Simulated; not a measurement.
# SiH3+ (singlet): one geometry, many settings at distance Si1–H3 = 4.012 Å

Aim: run SiH3+ (singlet) at one geometry under a spread of methods and options, and see what each costs and gives.

Computed with an electronic-structure code, Gaussian basis. Level: the settings change from run to run.

26 further runs of the same task are left out: 6 for a known fault of the program, 1 for a mislabelled method, 15 that didn't finish, 4 set aside as unsound or not needed.

### 1 The geometry

The geometry derives from a PBE0/def2-TZVP stationary point (not a proven minimum). One bond is set to the value named and the two fragments are kept rigid.

4 atoms, charge 1, spin multiplicity 1.

Atoms are counted from 1 here; the program's logs count them from 0.

Bond lengths: Si1–H2 1.472 Å, Si1–H4 1.472 Å. Angles: H2–Si1–H4 120.0°.

Coordinates:

```xyz
4
H3Si
Si    0.0418   -0.0709    0.0002
H     1.5138   -0.0566    0.0001
H    -1.9977    3.3841   -0.0078
H    -0.6818   -1.3527    0.0032
```

### 2 CASSCF(2,2)/cc-pVDZ

File in.yaml:

```yaml
crystal:
  periodic: [false, false, false]
  atoms:
    - {symbol: Si, position_ang: [0.041835, -0.070869, 0.000162]}
    - {symbol: H, position_ang: [1.513778, -0.056641, 0.000066]}
    - {symbol: H, position_ang: [-1.997654, 3.384065, -0.007755]}
    - {symbol: H, position_ang: [-0.681815, -1.352719, 0.003163]}
basis:
  gaussian: {orbitals: cc-pVDZ}
total_charge: 1
correlation: {active_space: {window: {electrons: 2, orbitals: 2}}}
scf: {lower_state_search: off}
```

Command:

```console
$ dft run in.yaml --threads 1 --pin off --events-out ev --progress --plain --max-ram 2393MiB
```

The log of the run:

```text
Functional definition: HF
  name "HF"
  cite "Fock, Z. Phys. 61, 126 (1930) doi:10.1007/BF01340294"
  parent pbe
  exchange = exact_x
  correlation = 0
these checks for a lower state are left out or cut short: stability, starts, cluster_reference, orbital_swaps, neighbouring_geometries, increment
315 factors; integrals over basis functions are off by at most 1.2e-3 eV
mean field evaluation 1: about -7891.6473 eV, gradient 9.8e0 eV
mean field evaluation 2: about -7891.6482 eV, gradient 9.8e0 eV
mean field evaluation 4: about -7893.7430 eV, gradient 4.8e0 eV
mean field evaluation 8: about -7893.8877 eV, gradient 1.4e-1 eV
mean field -7893.88792651 eV, -290.0950306297 hartree, gradient 6.8e-7 eV, S^2 0.000000; 0 other end points of the search recorded, 0 dependent functions left out
reference -7893.88792651 eV, -290.0950306297 hartree; 8, 8 occupied and 25, 25 virtual orbitals, 315 factors
state -7897.47363246 eV, -290.2268028931 hartree
Total energy: -7897.47363246 eV, -290.2268028931 hartree
Checks for a lower state left out: stability, starts, cluster_reference, orbital_swaps, neighbouring_geometries, increment
```

Wall time 0.24 s (1 thread of Intel Xeon Platinum 8259CL at 2.50GHz, shared host).

From the report: 4 determinants; active occupations 1.14, 0.86.

### 3 MP2 on UHF/cc-pVDZ

Edit in.yaml of step 2 so:

```diff
@@ -10,3 +10,3 @@
 total_charge: 1
-correlation: {active_space: {window: {electrons: 2, orbitals: 2}}}
-scf: {lower_state_search: off}
+magnetization: {spin_polarized: true, initial_magnetization: 0}
+correlation: {method: mp2, electrons: outside_noble_gas}
```

Launched as before.

The log of the run, cut to the lines that bear on the results:

```text
Functional definition: HF
  name "HF"
  cite "Fock, Z. Phys. 61, 126 (1930) doi:10.1007/BF01340294"
  parent pbe
[...]
315 factors; integrals over basis functions are off by at most 1.2e-3 eV
[...]
mean field -7897.49981514 eV, -290.2277650886 hartree, gradient 2.5e-6 eV, S^2 0.999931; 5 other end points of the search recorded, 0 dependent functions left out
5 core orbitals not correlated: weight in the atoms' cores, before any rotation towards them, 1.000 or more for the frozen orbitals, at most 0.000 for the correlated occupied ones
reference -7897.49981514 eV, -290.2277650886 hartree; 3, 3 occupied and 25, 25 virtual orbitals, 315 factors
second order -1.67064008 eV of doubles, -0.00000000 eV of singles
Total energy: -7899.17045522 eV, -290.2891599793 hartree
```

It took 0.63 s on 1 thread of Intel Xeon Platinum 8259CL at 2.50GHz, shared host.

From the report: ⟨S²⟩ of the determinant 1.000 (pure singlet: 0.00). The determinant is far from a pure spin state, so its energy mixes those of several spin states (harmless only where they are near-degenerate, as at dissociation).

### 4 CCSD on RHF/cc-pVDZ

Edit in.yaml of step 3 so:

```diff
@@ -10,3 +10,4 @@
 total_charge: 1
-magnetization: {spin_polarized: true, initial_magnetization: 0}
-correlation: {method: mp2, electrons: outside_noble_gas}
+magnetization: {spin_polarized: false}
+correlation: {method: ccsd, electrons: valence}
+output: {forces: true}
```

The command is unchanged.

The log of the run, cut to the lines that bear on the results:

```text
Functional definition: HF
  name "HF"
  cite "Fock, Z. Phys. 61, 126 (1930) doi:10.1007/BF01340294"
  parent pbe
[...]
315 factors; integrals over basis functions are off by at most 1.2e-3 eV
[...]
mean field -7893.88792651 eV, -290.0950306297 hartree, gradient 6.8e-7 eV, S^2 0.000000; 6 other end points of the search recorded, 0 dependent functions left out; unrestricted orbitals would lower it
[...]
determinant -7893.88792651 eV, -290.0950306297 hartree, with singles and doubles -7898.76313701 eV, -290.2741913112 hartree
determinant -7892.69698826 eV, -290.0512644564 hartree, with singles and doubles -7898.00340828 eV, -290.2462717954 hartree
determinant -7891.78221805 eV, -290.0176472711 hartree, with no singles and doubles
determinant -7876.64604844 eV, -289.4614032976 hartree, with no singles and doubles
[...]
unrestricted determinant -7897.49981514 eV, -290.2277650886 hartree, S^2 0.9999
[...]
reference -7893.88792651 eV, -290.0950306297 hartree; 3, 3 occupied and 25, 25 virtual orbitals, 315 factors
second order -3.84472183 eV of doubles, -0.00000000 eV of singles
cycle   1  -3.48656327 eV  change    -1.0e0 eV  update   1.5e-1
[...]
cycle  21  -5.57254034 eV  change    1.6e-7 eV  update   1.0e-7
WARN: the results are in doubt because among natural orbitals full CI differs from the method by -0.137 eV
[...]
Total energy: -7899.46046685 eV, -290.2998177100 hartree
Atom 0 at     0.041835    -0.070869     0.000162 Å, force    -0.207136     0.350893    -0.000804 eV/Å
Atom 1 at     1.513778    -0.056641     0.000066 Å, force     0.301375     0.021648    -0.000063 eV/Å
Atom 2 at    -1.997654     3.384065    -0.007755 Å, force     0.070329    -0.119139     0.000273 eV/Å
Atom 3 at    -0.681815    -1.352719     0.003163 Å, force    -0.164568    -0.253402     0.000594 eV/Å
Dipole moment:     0.086147    -0.145934     0.000334 e Å
In doubt: among natural orbitals full CI differs from the method by -0.137 eV
```

It took 1.2 s on 1 thread of Intel Xeon Platinum 8259CL at 2.50GHz, shared host.

From the report: correlation -5.5725 eV; T1 0.123; largest double amplitude 0.86. The program marks this result as in doubt; its last lines say why.

### 5 MP2 on RHF/cc-pVDZ

Edit in.yaml of step 4 so:

```diff
@@ -11,3 +11,2 @@
 magnetization: {spin_polarized: false}
-correlation: {method: ccsd, electrons: valence}
-output: {forces: true}
+correlation: {method: mp2, electrons: valence}
```

The command is unchanged.

The log of the run, cut to the lines that bear on the results:

```text
Functional definition: HF
  name "HF"
  cite "Fock, Z. Phys. 61, 126 (1930) doi:10.1007/BF01340294"
  parent pbe
[...]
315 factors; integrals over basis functions are off by at most 1.2e-3 eV
[...]
mean field -7893.88792651 eV, -290.0950306297 hartree, gradient 6.8e-7 eV, S^2 0.000000; 5 other end points of the search recorded, 0 dependent functions left out; unrestricted orbitals would lower it
unrestricted determinant -7897.49981514 eV, -290.2277650886 hartree, S^2 0.9999
5 core orbitals not correlated: weight in the atoms' cores, before any rotation towards them, 1.000 or more for the frozen orbitals, at most 0.000 for the correlated occupied ones
reference -7893.88792651 eV, -290.0950306297 hartree; 3, 3 occupied and 25, 25 virtual orbitals, 315 factors
second order -3.84472183 eV of doubles, -0.00000000 eV of singles
Total energy: -7897.73264834 eV, -290.2363215509 hartree
```

It took 0.33 s on 1 thread of Intel Xeon Platinum 8259CL at 2.50GHz, shared host.

### 6 MP2 on RHF/6-31G*

Edit in.yaml of step 5 so:

```diff
@@ -8,5 +8,5 @@
 basis:
-  gaussian: {orbitals: cc-pVDZ}
+  gaussian: {orbitals: "6-31G*"}
 total_charge: 1
 magnetization: {spin_polarized: false}
-correlation: {method: mp2, electrons: valence}
+correlation: {method: mp2, electrons: outside_noble_gas}
```

Launched as before.

The log of the run, cut to the lines that bear on the results:

```text
Functional definition: HF
  name "HF"
  cite "Fock, Z. Phys. 61, 126 (1930) doi:10.1007/BF01340294"
  parent pbe
[...]
262 factors; integrals over basis functions are off by at most 8.2e-4 eV
[...]
mean field -7893.35143101 eV, -290.0753147839 hartree, gradient 7.0e-7 eV, S^2 0.000000; 5 other end points of the search recorded, 0 dependent functions left out; unrestricted orbitals would lower it
unrestricted determinant -7896.97661758 eV, -290.2085379332 hartree, S^2 0.9988
5 core orbitals not correlated: weight in the atoms' cores, before any rotation towards them, 1.000 or more for the frozen orbitals, at most 0.000 for the correlated occupied ones
reference -7893.35143101 eV, -290.0753147839 hartree; 3, 3 occupied and 17, 17 virtual orbitals, 262 factors
second order -3.38023195 eV of doubles, -0.00000000 eV of singles
WARN: the method's energy lies above the unrestricted determinant's, so it is not that of the lowest state
Total energy: -7896.73166296 eV, -290.1995360167 hartree
```

Wall time 0.27 s (1 thread of Intel Xeon Platinum 8259CL at 2.50GHz, shared host).

The report marks this result as in doubt.

### 7 CCSD(T)/cc-pVDZ

Edit in.yaml of step 6 so:

```diff
@@ -8,5 +8,7 @@
 basis:
-  gaussian: {orbitals: "6-31G*"}
+  gaussian: {orbitals: cc-pVDZ}
 total_charge: 1
 magnetization: {spin_polarized: false}
-correlation: {method: mp2, electrons: outside_noble_gas}
+hamiltonian: {xc: {name: B3LYP}}
+correlation: {method: ccsd_t, electrons: outside_noble_gas, diis_vectors: 2}
+scf: {omitted_lower_state_checks: [cluster_reference]}
```

Same command.

The log of the run, cut to the lines that bear on the results:

```text
Functional definition: B3LYP
  name "B3LYP"
  cite "Stephens, Devlin, Chabalowski & Frisch, J. Phys. Chem. 98, 11623 (1994) doi:10.1021/j100096a001"
  cite "Becke, Phys. Rev. A 38, 3098 (1988) doi:10.1103/PhysRevA.38.3098"
  cite "Lee, Yang & Parr, Phys. Rev. B 37, 785 (1988) doi:10.1103/PhysRevB.37.785"
  cite "Vosko, Wilk & Nusair, Can. J. Phys. 58, 1200 (1980) doi:10.1139/p80-159"
[...]
315 factors; integrals over basis functions are off by at most 1.2e-3 eV
[...]
mean field -7911.91693199 eV, -290.7575843607 hartree, gradient 2.1e-6 eV, S^2 0.000000; 0 other end points of the search recorded, 0 dependent functions left out; unrestricted orbitals would lower it
5 core orbitals not correlated: weight in the atoms' cores, before any rotation towards them, 1.000 or more for the frozen orbitals, at most 0.000 for the correlated occupied ones
reference -7893.53212680 eV, -290.0819552316 hartree; 3, 3 occupied and 25, 25 virtual orbitals, 315 factors
second order -4.42019037 eV of doubles, -0.29308293 eV of singles
cycle   1  -3.84047714 eV  change    -1.1e0 eV  update   1.3e-1
[...]
cycle  22  -5.87546306 eV  change   -9.0e-7 eV  update   2.4e-7
perturbative correction -0.42965788 eV, -0.0157896360 hartree
WARN: these amplitudes may be one of several solutions (largest doubles amplitude 0.81, level shift 8.19 eV)
Total energy: -7899.83724774 eV, -290.3136641523 hartree
Checks for a lower state left out: cluster_reference
```

Run time: 1 s. Hardware: 1 thread of Intel Xeon Platinum 8259CL at 2.50GHz, shared host.

From the report: correlation -6.3051 eV; T1 0.076; largest double amplitude 0.81. The orbitals are Kohn-Sham ones, so correlation energy and T1 don't compare with those on Hartree-Fock orbitals. The report flags that the cluster equations may have other roots.

### 8 MP2 on RHF/cc-pVDZ

Edit in.yaml of step 7 so:

```diff
@@ -11,4 +11,5 @@
 magnetization: {spin_polarized: false}
-hamiltonian: {xc: {name: B3LYP}}
-correlation: {method: ccsd_t, electrons: outside_noble_gas, diis_vectors: 2}
-scf: {omitted_lower_state_checks: [cluster_reference]}
+hamiltonian: {pseudopotentials: {relativity: scalar}}
+correlation: {method: mp2, electrons: all}
+accuracy: high
+output: {forces: true}
```

Same command.

The log of the run, cut to the lines that bear on the results:

```text
Functional definition: HF
  name "HF"
  cite "Fock, Z. Phys. 61, 126 (1930) doi:10.1007/BF01340294"
  parent pbe
[...]
632 factors; integrals over basis functions are off by at most 3.0e-9 eV
[...]
mean field -7908.65050237 eV, -290.6375452861 hartree, gradient 1.8e-8 eV, S^2 0.000000; 5 other end points of the search recorded, 0 dependent functions left out; unrestricted orbitals would lower it
unrestricted determinant -7912.26527183 eV, -290.7703856137 hartree, S^2 1.0001
reference -7908.65050237 eV, -290.6375452861 hartree; 8, 8 occupied and 25, 25 virtual orbitals, 632 factors
second order -4.01871652 eV of doubles, -0.00000000 eV of singles
[...]
Total energy: -7912.66921889 eV, -290.7852303942 hartree
Relativity: scalar
Atom 0 at     0.041835    -0.070869     0.000162 Å, force    -0.285783     0.484122    -0.001109 eV/Å
Atom 1 at     1.513778    -0.056641     0.000066 Å, force     0.369205    -0.057902     0.000118 eV/Å
Atom 2 at    -1.997654     3.384065    -0.007755 Å, force     0.044271    -0.074996     0.000172 eV/Å
Atom 3 at    -0.681815    -1.352719     0.003163 Å, force    -0.127692    -0.351225     0.000819 eV/Å
Dipole moment:    -0.046889     0.079431    -0.000182 e Å
```

Wall time 1.4 s (1 thread of Intel Xeon Platinum 8259CL at 2.50GHz, shared host).

### 9 CCSD(T)/6-31G

Edit in.yaml of step 8 so:

```diff
@@ -8,8 +8,7 @@
 basis:
-  gaussian: {orbitals: cc-pVDZ}
+  gaussian: {orbitals: 6-31G}
 total_charge: 1
 magnetization: {spin_polarized: false}
-hamiltonian: {pseudopotentials: {relativity: scalar}}
-correlation: {method: mp2, electrons: all}
-accuracy: high
+hamiltonian: {xc: {name: r2SCAN}}
+correlation: {method: ccsd_t, electrons: outside_noble_gas}
 output: {forces: true}
```

The command is unchanged.

The log of the run, cut to the lines that bear on the results:

```text
Functional definition: r2SCAN
  name "r2SCAN"
  cite "Furness, Kaplan, Ning, Perdew & Sun, J. Phys. Chem. Lett. 11, 8208 (2020) doi:10.1021/acs.jpclett.0c02405"
  cite "Furness, Kaplan, Ning, Perdew & Sun, J. Phys. Chem. Lett. 11, 9248 (2020) doi:10.1021/acs.jpclett.0c03077"
  parent r2scan
[...]
237 factors; integrals over basis functions are off by at most 2.0e-4 eV
[...]
mean field -7909.34572521 eV, -290.6630942543 hartree, gradient 1.6e-6 eV, S^2 0.000000; 0 other end points of the search recorded, 0 dependent functions left out; unrestricted orbitals would lower it
[...]
unrestricted determinant -7896.14320018 eV, -290.1779104086 hartree, S^2 0.9965
5 core orbitals not correlated: weight in the atoms' cores, before any rotation towards them, 1.000 or more for the frozen orbitals, at most 0.000 for the correlated occupied ones
reference -7892.23908337 eV, -290.0344367620 hartree; 3, 3 occupied and 11, 11 virtual orbitals, 237 factors
second order -3.42507560 eV of doubles, -0.31135805 eV of singles
cycle   1  -2.81236013 eV  change   -8.9e-1 eV  update   1.4e-1
[...]
cycle  20  -5.00558331 eV  change   -2.5e-6 eV  update   2.2e-7
perturbative correction -0.25560306 eV, -0.0093932394 hartree
WARN: these amplitudes may be one of several solutions (largest doubles amplitude 0.85, level shift 8.52 eV)
[...]
Total energy: -7897.50026975 eV, -290.2277817952 hartree
Atom 0 at     0.041835    -0.070869     0.000162 Å, force    -0.396456     0.671603    -0.001539 eV/Å
Atom 1 at     1.513778    -0.056641     0.000066 Å, force     0.833969     0.032041    -0.000110 eV/Å
Atom 2 at    -1.997654     3.384065    -0.007755 Å, force    -0.006515     0.011037    -0.000025 eV/Å
Atom 3 at    -0.681815    -1.352719     0.003163 Å, force    -0.430999    -0.714681     0.001674 eV/Å
Dipole moment:     0.090855    -0.153910     0.000353 e Å
```

Run time: 1.8 s. Hardware: 1 thread of Intel Xeon Platinum 8259CL at 2.50GHz, shared host.

From the report: correlation -5.2612 eV; T1 0.083; largest double amplitude 0.85. The orbitals are Kohn-Sham ones, so correlation energy and T1 don't compare with those on Hartree-Fock orbitals. The report flags that the cluster equations may have other roots.

### 10 BCCD(T) on RHF/cc-pVDZ

Edit in.yaml of step 9 so:

```diff
@@ -8,7 +8,8 @@
 basis:
-  gaussian: {orbitals: 6-31G}
+  gaussian: {orbitals: cc-pVDZ, fitting: {mean_field: def2-universal-jkfit}}
 total_charge: 1
 magnetization: {spin_polarized: false}
-hamiltonian: {xc: {name: r2SCAN}}
-correlation: {method: ccsd_t, electrons: outside_noble_gas}
+correlation: {method: bccd_t, electrons: valence}
+accuracy: high
+scf: {omitted_lower_state_checks: [cluster_reference]}
 output: {forces: true}
```

Same command.

The log of the run, cut to the lines that bear on the results:

```text
Functional definition: HF
  name "HF"
  cite "Fock, Z. Phys. 61, 126 (1930) doi:10.1007/BF01340294"
  parent pbe
[...]
182 factors; integrals over basis functions are off by at most 7.0e-1 eV
[...]
mean field -7893.88861405 eV, -290.0950558964 hartree, gradient 2.0e-8 eV, S^2 0.000000; 5 other end points of the search recorded, 0 dependent functions left out; unrestricted orbitals would lower it
5 core orbitals not correlated: weight in the atoms' cores, before any rotation towards them, 1.000 or more for the frozen orbitals, at most 0.000 for the correlated occupied ones
reference -7893.88861405 eV, -290.0950558964 hartree; 3, 3 occupied and 25, 25 virtual orbitals, 182 factors
second order -3.83657441 eV of doubles, -0.00000000 eV of singles
cycle   1  -3.53922519 eV  change    -1.1e0 eV  update   1.5e-1
[...]
cycle  33  -5.56890727 eV  change   2.1e-10 eV  update  1.6e-10
perturbative correction -0.38778856 eV, -0.0142509668 hartree
WARN: these amplitudes may be one of several solutions (largest doubles amplitude 0.77, level shift 6.75 eV)
[...]
Total energy: -7899.84530988 eV, -290.3139604307 hartree
Atom 0 at     0.041835    -0.070869     0.000162 Å, force    -0.183023     0.310045    -0.000710 eV/Å
Atom 1 at     1.513778    -0.056641     0.000066 Å, force     0.426551     0.027783    -0.000083 eV/Å
Atom 2 at    -1.997654     3.384065    -0.007755 Å, force    -0.013107     0.022204    -0.000051 eV/Å
Atom 3 at    -0.681815    -1.352719     0.003163 Å, force    -0.230420    -0.360033     0.000844 eV/Å
Dipole moment:     0.131655    -0.223026     0.000511 e Å
Checks for a lower state left out: cluster_reference
```

Run time: 0.99 s. Hardware: 1 thread of Intel Xeon Platinum 8259CL at 2.50GHz, shared host.

From the report: correlation -5.9567 eV; largest double amplitude 0.77. The report flags that the cluster equations may have other roots.

### 11 All runs side by side

Where basis and cores are those of an earlier FCI/cc-pVDZ run (-7899.8036 eV), and the state is the same kind, the miss against it is given. † marks a result that the program doubts.

| level | correlated | functions | energy (eV) | from FCI (meV) | time |
| --- | --- | --- | --- | --- | --- |
| CASSCF(2,2)/cc-pVDZ |  | 33 | -7897.4736 | 2330.0 | 0.24 s |
| MP2 on UHF/cc-pVDZ | outside noble gas | 33 | -7899.1705 | 633.2 | 0.63 s |
| CCSD on RHF/cc-pVDZ † | valence | 33 | -7899.4605 | 343.1 | 1.2 s |
| MP2 on RHF/cc-pVDZ | valence | 33 | -7897.7326 | 2071.0 | 0.33 s |
| MP2 on RHF/6-31G* † | outside noble gas | 25 | -7896.7317 |  | 0.27 s |
| CCSD(T)/cc-pVDZ (on B3LYP orbitals) † | outside noble gas | 33 | -7899.8372 | -33.6 | 1 s |
| MP2 on RHF/cc-pVDZ (relativity set) | all | 33 | -7912.6692 |  | 1.4 s |
| CCSD(T)/6-31G (on r2SCAN orbitals) † | outside noble gas | 19 | -7897.5003 |  | 1.8 s |
| BCCD(T) on RHF/cc-pVDZ † | valence | 33 | -7899.8453 | -41.7 | 0.99 s |

### 12 What came out

| quantity | value |
| --- | --- |
| runs | 9 |
| quickest | CASSCF(2,2)/cc-pVDZ, 0.24 s |
| slowest | CCSD(T)/6-31G (on r2SCAN orbitals) †, 1.8 s |

What this shows: Total energies in different bases, with other cores or another treatment of relativity can't be set against each other. CCSD(T)/6-31G (on r2SCAN orbitals) † took 8 times as long as CASSCF(2,2)/cc-pVDZ; the jobs differ in more than the method. Among the correlated runs with a miss given, it spans -42 to +2071 meV. Hartree-Fock, CASSCF and CASCI lack dynamic correlation by design. Cores frozen from Kohn-Sham orbitals shift the total energy.
